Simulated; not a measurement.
Question: Au (fcc (Cu type), space group No. 225) is relaxed with the unnamed program at the PBEsol level (PAW). What lattice parameters of the conventional cell result?

Answer: a = 4.082 Å.

Measured, for comparison: a (Å) 4.062 [static lattice; 0 K; as given in Daniel Mejia-Rodriguez, S. B. Trickey, Physical review. B. (2018), arXiv:1807.09216] against 4.082. The calculation is for a static lattice.

Space group Fm-3m (fcc (Cu type)). The cell was relaxed with PBEsol under the symmetry of its start. Spin–orbit coupling is left out wherever it is not named.

Potentials: the earlier of the program's two PAW sets. The files were generated under PBE; for other functionals the program regenerates the frozen cores, and for LDA and PBEsol the local potential too.
